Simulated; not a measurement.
# AlSiH5 (singlet): one geometry, many settings at distance Al1–H4 along a hydrogen transfer = 2.046 Å

What do other methods and options give for AlSiH5 (singlet) at this geometry, and how long do they take?

The runs use an electronic-structure code, Gaussian basis; the settings change from run to run.

6 further runs of the same task are left out: 5 that didn't finish, 1 set aside as unsound or not needed.

## 1. The geometry

The geometry derives from fragments relaxed apart (PBE0/def2-TZVP) and kept rigid, so it is no stationary point. A hydrogen atom is moved between rigid fragments.

7 atoms, charge 0, spin multiplicity 1.

Atoms are counted from 1 here; the program's logs count them from 0.

Bond lengths: Al1–H2 1.586 Å, Al1–H3 1.586 Å, Si5–H6 1.526 Å, Si5–H7 1.526 Å. Angles: H2–Al1–H3 120.0°, H6–Si5–H7 91.2°.

## 2. HF/cc-pVDZ

in.yaml

```yaml
crystal:
  periodic: [false, false, false]
  atoms:
    - {symbol: Al, position_ang: [-1.946808, 0.029322, 0.000000]}
    - {symbol: H, position_ang: [-2.739731, 1.402706, 0.000000]}
    - {symbol: H, position_ang: [-2.739732, -1.344062, 0.000000]}
    - {symbol: H, position_ang: [0.099192, 0.029322, 0.000000]}
    - {symbol: Si, position_ang: [1.884192, 0.029322, 0.000000]}
    - {symbol: H, position_ang: [2.496372, -0.844962, 1.090012]}
    - {symbol: H, position_ang: [2.496372, -0.844962, -1.090012]}
basis:
  gaussian: {orbitals: cc-pVDZ}
magnetization: {spin_polarized: false}
hamiltonian: {xc: hf}
output: {forces: true, orbitals: {seedname: orbitals}}
```

Started as:

```sh
dft run in.yaml --threads 1 --pin off --events-out ev --progress --plain --max-ram 2393MiB
```

The log of the run:

```text
Functional definition: HF
  name "HF"
  cite "Fock, Z. Phys. 61, 126 (1930) doi:10.1007/BF01340294"
  parent pbe
  exchange = exact_x
  correlation = 0
579 factors; integrals over basis functions are off by at most 1.5e-3 eV
mean field evaluation 1: about -14519.0882 eV, gradient 1.3e1 eV
mean field evaluation 2: about -14519.0902 eV, gradient 1.3e1 eV
mean field evaluation 4: about -14520.3261 eV, gradient 1.3e0 eV
mean field evaluation 8: about -14520.3429 eV, gradient 1.8e-3 eV
mean field evaluation 16: about -14519.0884 eV, gradient 1.3e1 eV
mean field -14520.34285909 eV, -533.6127578296 hartree, gradient 6.2e-6 eV, S^2 0.000000; 0 other end points of the search recorded, 0 dependent functions left out
the calculation of the forces begins
reference -14520.34285909 eV, -533.6127578296 hartree; 16, 16 occupied and 45, 45 virtual orbitals, 579 factors
Total energy: -14520.34285909 eV, -533.6127578296 hartree
Atom 0 at    -1.946808     0.029322     0.000000 Å, force     1.347355    -0.355475     0.000000 eV/Å
Atom 1 at    -2.739731     1.402706     0.000000 Å, force     0.368133     0.008360    -0.000000 eV/Å
Atom 2 at    -2.739732    -1.344062     0.000000 Å, force     0.210538     0.040978    -0.000000 eV/Å
Atom 3 at     0.099192     0.029322     0.000000 Å, force    -2.190836    -0.293231    -0.000000 eV/Å
Atom 4 at     1.884192     0.029322     0.000000 Å, force     1.649419     0.975284    -0.000000 eV/Å
Atom 5 at     2.496372    -0.844962     1.090012 Å, force    -0.692304    -0.187958     0.209102 eV/Å
Atom 6 at     2.496372    -0.844962    -1.090012 Å, force    -0.692304    -0.187958    -0.209102 eV/Å
Dipole moment:    -0.806015    -0.009357     0.000000 e Å
```

Run time: 0.36 s. Hardware: 1 thread of AMD EPYC 9R45, shared host.

## 3. BCCD(T) on UHF/def2-SVP

Changes to in.yaml since step 2:

```diff
@@ -11,5 +11,4 @@
 basis:
-  gaussian: {orbitals: cc-pVDZ}
-magnetization: {spin_polarized: false}
-hamiltonian: {xc: hf}
-output: {forces: true, orbitals: {seedname: orbitals}}
+  gaussian: {orbitals: def2-SVP}
+magnetization: {spin_polarized: true, initial_magnetization: 0}
+correlation: {method: bccd_t, electrons: valence}
```

The command is unchanged.

The log of the run, cut to the lines that bear on the results:

```text
Functional definition: HF
  name "HF"
  cite "Fock, Z. Phys. 61, 126 (1930) doi:10.1007/BF01340294"
  parent pbe
[...]
587 factors; integrals over basis functions are off by at most 1.7e-3 eV
[...]
mean field -14515.93391838 eV, -533.4507322470 hartree, gradient 2.2e-6 eV, S^2 0.626257; 10 other end points of the search recorded, 0 dependent functions left out
determinant -14515.93391838 eV, -533.4507322470 hartree, with singles and doubles -14521.75253499 eV, -533.6645624633 hartree
determinant -14514.46755350 eV, -533.3968443318 hartree, with singles and doubles -14520.01982600 eV, -533.6008865827 hartree
determinant -14514.35374544 eV, -533.3926619626 hartree, with singles and doubles -14520.37453732 eV, -533.6139219831 hartree
10 core orbitals not correlated: weight in the atoms' cores, before any rotation towards them, 1.000 or more for the frozen orbitals, at most 0.000 for the correlated occupied ones
reference -14515.93391838 eV, -533.4507322470 hartree; 6, 6 occupied and 45, 45 virtual orbitals, 587 factors
second order -4.41898988 eV of doubles, -0.00000000 eV of singles
cycle   1  -5.87192984 eV  change   -5.3e-2 eV  update   3.7e-2
[...]
cycle  19  -5.89658070 eV  change   -2.4e-7 eV  update   3.1e-6
perturbative correction -0.17775388 eV, -0.0065323345 hartree
Total energy: -14522.00825296 eV, -533.6739599255 hartree
```

Run time: 3.9 s. Hardware: 1 thread of AMD EPYC 9R45, shared host.

From the report: ⟨S²⟩ of the determinant 0.626 (pure singlet: 0.00); correlation -6.0743 eV; largest double amplitude 0.15. The determinant is far from a pure spin state, so its energy mixes those of several spin states (harmless only where they are near-degenerate, as at dissociation).

## 4. CCSD on UHF/def2-mTZVP

Changes to in.yaml since step 3:

```diff
@@ -11,4 +11,4 @@
 basis:
-  gaussian: {orbitals: def2-SVP}
+  gaussian: {orbitals: def2-mTZVP}
 magnetization: {spin_polarized: true, initial_magnetization: 0}
-correlation: {method: bccd_t, electrons: valence}
+correlation: {method: ccsd, electrons: outside_noble_gas}
```

Launched as before.

The log of the run, cut to the lines that bear on the results:

```text
Functional definition: HF
  name "HF"
  cite "Fock, Z. Phys. 61, 126 (1930) doi:10.1007/BF01340294"
  parent pbe
[...]
558 factors; integrals over basis functions are off by at most 6.3e-4 eV
[...]
mean field -14520.46687225 eV, -533.6173152291 hartree, gradient 2.8e-6 eV, S^2 0.593909; 9 other end points of the search recorded, 0 dependent functions left out
determinant -14520.46687225 eV, -533.6173152291 hartree, with singles and doubles -14524.94473105 eV, -533.7818735048 hartree
determinant -14519.00142819 eV, -533.5634611533 hartree, with singles and doubles -14523.28996004 eV, -533.7210617919 hartree
determinant -14518.91447925 eV, -533.5602658388 hartree, with singles and doubles -14523.59504930 eV, -533.7322736156 hartree
determinant -14520.29376645 eV, -533.6109537086 hartree, with singles and doubles -14525.02481254 eV, -533.7848164454 hartree
10 core orbitals not correlated: weight in the atoms' cores, before any rotation towards them, 1.000 or more for the frozen orbitals, at most 0.000 for the correlated occupied ones
reference -14520.46687225 eV, -533.6173152291 hartree; 6, 6 occupied and 43, 43 virtual orbitals, 558 factors
second order -3.26043083 eV of doubles, -0.00000000 eV of singles
cycle   1  -4.45673060 eV  change   -1.3e-1 eV  update   2.6e-2
[...]
cycle  13  -4.51750902 eV  change   -1.7e-7 eV  update   9.0e-6
Total energy: -14524.98438126 eV, -533.7833306234 hartree
```

Wall time 2.5 s (1 thread of AMD EPYC 9R45, shared host).

From the report: ⟨S²⟩ of the determinant 0.594 (pure singlet: 0.00); correlation -4.5175 eV; T1 0.073; largest double amplitude 0.15. The determinant is far from a pure spin state, so its energy mixes those of several spin states (harmless only where they are near-degenerate, as at dissociation).

## 5. CASSCF(2,4)/STO-3G

Changes to in.yaml since step 4:

```diff
@@ -11,4 +11,4 @@
 basis:
-  gaussian: {orbitals: def2-mTZVP}
-magnetization: {spin_polarized: true, initial_magnetization: 0}
-correlation: {method: ccsd, electrons: outside_noble_gas}
+  gaussian: {orbitals: STO-3G}
+correlation: {active_space: {window: {electrons: 2, orbitals: 4}, states: [{multiplicity: 1, weights: [0.5, 1, 1, 0.5]}]}}
+output: {forces: true}
```

Same command.

The log of the run, cut to the lines that bear on the results:

```text
Functional definition: HF
  name "HF"
  cite "Fock, Z. Phys. 61, 126 (1930) doi:10.1007/BF01340294"
  parent pbe
[...]
375 factors; integrals over basis functions are off by at most 2.7e-8 eV
[...]
mean field -14348.66861944 eV, -527.3038458875 hartree, gradient 1.3e-6 eV, S^2 0.000000; 1 other end points of the search recorded, 0 dependent functions left out
reference -14348.66861944 eV, -527.3038458875 hartree; 16, 16 occupied and 7, 7 virtual orbitals, 375 factors
state -14349.16113676 eV, -527.3219455650 hartree
state -14344.78372783 eV, -527.1610787539 hartree
state -14344.60638150 eV, -527.1545613967 hartree
state -14342.36165807 eV, -527.0720693323 hartree
[...]
Total energy: -14345.05050225 eV, -527.1708825331 hartree
Atom 0 at    -1.946808     0.029322     0.000000 Å, force    -1.074343     0.065064    -0.000000 eV/Å
Atom 1 at    -2.739731     1.402706     0.000000 Å, force     1.372310    -1.691305     0.000000 eV/Å
Atom 2 at    -2.739732    -1.344062     0.000000 Å, force     1.398701     1.700028     0.000000 eV/Å
Atom 3 at     0.099192     0.029322     0.000000 Å, force     0.889930    -0.524294     0.000000 eV/Å
Atom 4 at     1.884192     0.029322     0.000000 Å, force     0.520292    -2.871704     0.000000 eV/Å
Atom 5 at     2.496372    -0.844962     1.090012 Å, force    -1.553445     1.661105    -0.657120 eV/Å
Atom 6 at     2.496372    -0.844962    -1.090012 Å, force    -1.553445     1.661105     0.657120 eV/Å
Dipole moment:     0.128269     0.141744    -0.000000 e Å
```

Wall time 0.21 s (1 thread of AMD EPYC 9R45, shared host).

From the report: 16 determinants; active occupations (of the averaged states) 1.10, 0.52, 0.33, 0.05.

## 6. BCCD(T) on UHF/6-31G

Changes to in.yaml since step 5:

```diff
@@ -11,4 +11,7 @@
 basis:
-  gaussian: {orbitals: STO-3G}
-correlation: {active_space: {window: {electrons: 2, orbitals: 4}, states: [{multiplicity: 1, weights: [0.5, 1, 1, 0.5]}]}}
+  gaussian: {orbitals: 6-31G}
+magnetization: {spin_polarized: true, initial_magnetization: 0}
+correlation: {method: bccd_t, electrons: valence, diis_vectors: 12}
+accuracy: high
+scf: {omitted_lower_state_checks: [cluster_reference]}
 output: {forces: true}
```

Same command.

The log of the run, cut to the lines that bear on the results:

```text
Functional definition: HF
  name "HF"
  cite "Fock, Z. Phys. 61, 126 (1930) doi:10.1007/BF01340294"
  parent pbe
[...]
828 factors; integrals over basis functions are off by at most 3.8e-9 eV
[...]
mean field -14518.12868369 eV, -533.5313883844 hartree, gradient 2.4e-8 eV, S^2 0.584352; 6 other end points of the search recorded, 0 dependent functions left out
10 core orbitals not correlated: weight in the atoms' cores, before any rotation towards them, 1.000 or more for the frozen orbitals, at most 0.000 for the correlated occupied ones
reference -14518.12868369 eV, -533.5313883844 hartree; 6, 6 occupied and 20, 20 virtual orbitals, 828 factors
second order -2.38808203 eV of doubles, -0.00000000 eV of singles
cycle   1  -3.03532213 eV  change   -6.5e-1 eV  update   7.9e-2
[...]
cycle  36  -3.52781690 eV  change  -2.0e-10 eV  update  4.6e-10
perturbative correction -0.08664975 eV, -0.0031843197 hartree
[...]
Total energy: -14521.74315034 eV, -533.6642175840 hartree
Atom 0 at    -1.946808     0.029322     0.000000 Å, force     1.335184    -0.339280    -0.000000 eV/Å
Atom 1 at    -2.739731     1.402706     0.000000 Å, force    -0.074795     0.532279     0.000000 eV/Å
Atom 2 at    -2.739732    -1.344062     0.000000 Å, force    -0.226053    -0.491232     0.000000 eV/Å
Atom 3 at     0.099192     0.029322     0.000000 Å, force    -0.940744    -0.064644    -0.000000 eV/Å
Atom 4 at     1.884192     0.029322     0.000000 Å, force     0.455389     1.241162     0.000000 eV/Å
Atom 5 at     2.496372    -0.844962     1.090012 Å, force    -0.274491    -0.439143     0.660877 eV/Å
Atom 6 at     2.496372    -0.844962    -1.090012 Å, force    -0.274491    -0.439143    -0.660877 eV/Å
Dipole moment:    -0.542466    -0.033143     0.000000 e Å
Checks for a lower state left out: cluster_reference
```

Wall time 2.9 s (1 thread of AMD EPYC 9R45, shared host).

From the report: ⟨S²⟩ of the determinant 0.584 (pure singlet: 0.00); correlation -3.6145 eV; largest double amplitude 0.17. The determinant is far from a pure spin state, so its energy mixes those of several spin states (harmless only where they are near-degenerate, as at dissociation).

## 7. MP2 on UHF/6-31G*

Changes to in.yaml since step 6:

```diff
@@ -11,7 +11,4 @@
 basis:
-  gaussian: {orbitals: 6-31G}
+  gaussian: {orbitals: "6-31G*", fitting: {mean_field: def2-universal-jkfit}}
 magnetization: {spin_polarized: true, initial_magnetization: 0}
-correlation: {method: bccd_t, electrons: valence, diis_vectors: 12}
-accuracy: high
-scf: {omitted_lower_state_checks: [cluster_reference]}
-output: {forces: true}
+correlation: {method: mp2, electrons: all}
```

Same command.

The log of the run:

```text
Functional definition: HF
  name "HF"
  cite "Fock, Z. Phys. 61, 126 (1930) doi:10.1007/BF01340294"
  parent pbe
  exchange = exact_x
  correlation = 0
346 factors; integrals over basis functions are off by at most 9.8e-2 eV
mean field evaluation 1: about -14518.1957 eV, gradient 9.1e0 eV
mean field evaluation 2: about -14519.2794 eV, gradient 2.9e0 eV
mean field evaluation 4: about -14519.3976 eV, gradient 1.9e-1 eV
mean field evaluation 8: about -14519.4713 eV, gradient 5.9e-1 eV
mean field evaluation 16: about -14519.4878 eV, gradient 1.6e0 eV
mean field evaluation 32: about -14519.5119 eV, gradient 1.4e0 eV
mean field -14519.58600861 eV, -533.5849440875 hartree, gradient 2.1e-6 eV, S^2 0.606411; 6 other end points of the search recorded, 0 dependent functions left out
reference -14519.58600861 eV, -533.5849440875 hartree; 16, 16 occupied and 32, 32 virtual orbitals, 346 factors
second order -3.79755422 eV of doubles, -0.00000000 eV of singles
Total energy: -14523.38356283 eV, -533.7245016311 hartree
```

Run time: 0.45 s. Hardware: 1 thread of AMD EPYC 9R45, shared host.

From the report: ⟨S²⟩ of the determinant 0.606 (pure singlet: 0.00). The determinant is far from a pure spin state, so its energy mixes those of several spin states (harmless only where they are near-degenerate, as at dissociation).

## 8. BCCD on UHF/STO-3G

Changes to in.yaml since step 7:

```diff
@@ -11,4 +11,5 @@
 basis:
-  gaussian: {orbitals: "6-31G*", fitting: {mean_field: def2-universal-jkfit}}
+  gaussian: {orbitals: STO-3G, fitting: {mean_field: def2-universal-jkfit}}
 magnetization: {spin_polarized: true, initial_magnetization: 0}
-correlation: {method: mp2, electrons: all}
+correlation: {method: bccd, electrons: outside_noble_gas}
+accuracy: high
```

The command is unchanged.

The log of the run, cut to the lines that bear on the results:

```text
Functional definition: HF
  name "HF"
  cite "Fock, Z. Phys. 61, 126 (1930) doi:10.1007/BF01340294"
  parent pbe
[...]
346 factors; integrals over basis functions are off by at most 7.5e-3 eV
[...]
mean field -14349.09800761 eV, -527.3196256117 hartree, gradient 1.5e-8 eV, S^2 0.695923; 7 other end points of the search recorded, 0 dependent functions left out
determinant -14349.09800761 eV, -527.3196256117 hartree, with singles and doubles -14352.07911317 eV, -527.4291792205 hartree
determinant -14346.61490710 eV, -527.2283733513 hartree, with singles and doubles -14350.23224065 eV, -527.3613079069 hartree
10 core orbitals not correlated: weight in the atoms' cores, before any rotation towards them, 0.999 or more for the frozen orbitals, at most 0.000 for the correlated occupied ones
reference -14349.09800761 eV, -527.3196256117 hartree; 6, 6 occupied and 7, 7 virtual orbitals, 346 factors
second order -1.83227351 eV of doubles, -0.00000000 eV of singles
cycle   1  -3.02790706 eV  change   -4.7e-2 eV  update   3.0e-2
[...]
cycle  30  -3.09852026 eV  change  -9.2e-10 eV  update  6.6e-10
Total energy: -14352.19652787 eV, -527.4334941310 hartree
```

It took 0.6 s on 1 thread of AMD EPYC 9R45, shared host.

From the report: ⟨S²⟩ of the determinant 0.696 (pure singlet: 0.00); correlation -3.0985 eV; largest double amplitude 0.26. The determinant is far from a pure spin state, so its energy mixes those of several spin states (harmless only where they are near-degenerate, as at dissociation).

## 9. BCCD/cc-pVDZ

Changes to in.yaml since step 8:

```diff
@@ -11,5 +11,7 @@
 basis:
-  gaussian: {orbitals: STO-3G, fitting: {mean_field: def2-universal-jkfit}}
-magnetization: {spin_polarized: true, initial_magnetization: 0}
+  gaussian: {orbitals: cc-pVDZ}
+magnetization: {spin_polarized: false}
+hamiltonian: {xc: {name: r2SCAN}}
 correlation: {method: bccd, electrons: outside_noble_gas}
-accuracy: high
+scf: {lower_state_search: off}
+output: {forces: true}
```

Same command.

The log of the run, cut to the lines that bear on the results:

```text
Functional definition: r2SCAN
  name "r2SCAN"
  cite "Furness, Kaplan, Ning, Perdew & Sun, J. Phys. Chem. Lett. 11, 8208 (2020) doi:10.1021/acs.jpclett.0c02405"
  cite "Furness, Kaplan, Ning, Perdew & Sun, J. Phys. Chem. Lett. 11, 9248 (2020) doi:10.1021/acs.jpclett.0c03077"
  parent r2scan
[...]
579 factors; integrals over basis functions are off by at most 1.5e-3 eV
[...]
mean field -14550.45713367 eV, -534.7194370082 hartree, gradient 9.5e-6 eV, S^2 0.000000; 0 other end points of the search recorded, 0 dependent functions left out; unrestricted orbitals would lower it
10 core orbitals not correlated: weight in the atoms' cores, before any rotation towards them, 1.000 or more for the frozen orbitals, at most 0.000 for the correlated occupied ones
reference -14519.85778982 eV, -533.5949318629 hartree; 6, 6 occupied and 45, 45 virtual orbitals, 579 factors
[...]
cycle   1  -6.30268242 eV  change   -7.8e-1 eV  update   8.1e-2
[...]
cycle  13  -6.66791463 eV  change   -6.6e-6 eV  update   3.6e-6
[...]
Total energy: -14526.52570445 eV, -533.8399732058 hartree
Atom 0 at    -1.946808     0.029322     0.000000 Å, force     1.174041    -0.371670    -0.000000 eV/Å
Atom 1 at    -2.739731     1.402706     0.000000 Å, force     0.233174     0.086505     0.000000 eV/Å
Atom 2 at    -2.739732    -1.344062     0.000000 Å, force     0.070801    -0.030917    -0.000000 eV/Å
Atom 3 at     0.099192     0.029322     0.000000 Å, force    -1.339024    -0.131384     0.000000 eV/Å
Atom 4 at     1.884192     0.029322     0.000000 Å, force     0.919123     0.861176    -0.000000 eV/Å
Atom 5 at     2.496372    -0.844962     1.090012 Å, force    -0.529057    -0.206855     0.239001 eV/Å
Atom 6 at     2.496372    -0.844962    -1.090012 Å, force    -0.529057    -0.206855    -0.239001 eV/Å
Dipole moment:    -0.621105     0.030510    -0.000000 e Å
Checks for a lower state left out: starts, cluster_reference, orbital_swaps, neighbouring_geometries, increment
```

Run time: 3.2 s. Hardware: 1 thread of AMD EPYC 9R45, shared host.

From the report: correlation -6.6679 eV; largest double amplitude 0.15.

## 10. The runs in one table

Where basis and cores are those of an earlier RCCSDT(Q)/cc-pVDZ run (-14526.8301 eV), and the state is the same kind, the miss against it is given.

```
                                      level         correlated  functions  energy (eV)  from RCCSDT(Q) (meV)    time
                                 HF/cc-pVDZ                            61  -14520.3429                6487.2  0.36 s
                    BCCD(T) on UHF/def2-SVP            valence         61  -14522.0083                         3.9 s
                     CCSD on UHF/def2-mTZVP  outside noble gas         59  -14524.9844                         2.5 s
CASSCF(2,4)/STO-3G (mean of several states)                            23  -14345.0505                        0.21 s
                       BCCD(T) on UHF/6-31G            valence         36  -14521.7432                         2.9 s
                          MP2 on UHF/6-31G*                all         48  -14523.3836                        0.45 s
                         BCCD on UHF/STO-3G  outside noble gas         23  -14352.1965                         0.6 s
          BCCD/cc-pVDZ (on r2SCAN orbitals)  outside noble gas         61  -14526.5257                 304.4   3.2 s
```

## 11. Summary of results

| quantity | value |
| --- | --- |
| runs | 8 |
| quickest | CASSCF(2,4)/STO-3G (mean of several states), 0.21 s |
| slowest | BCCD(T) on UHF/def2-SVP, 3.9 s |

**Reading.** Total energies in different bases, with other cores or another treatment of relativity can't be set against each other. BCCD(T) on UHF/def2-SVP took 19 times as long as CASSCF(2,4)/STO-3G (mean of several states); the jobs differ in more than the method. Hartree-Fock, CASSCF and CASCI lack dynamic correlation by design. Cores frozen from Kohn-Sham orbitals shift the total energy.
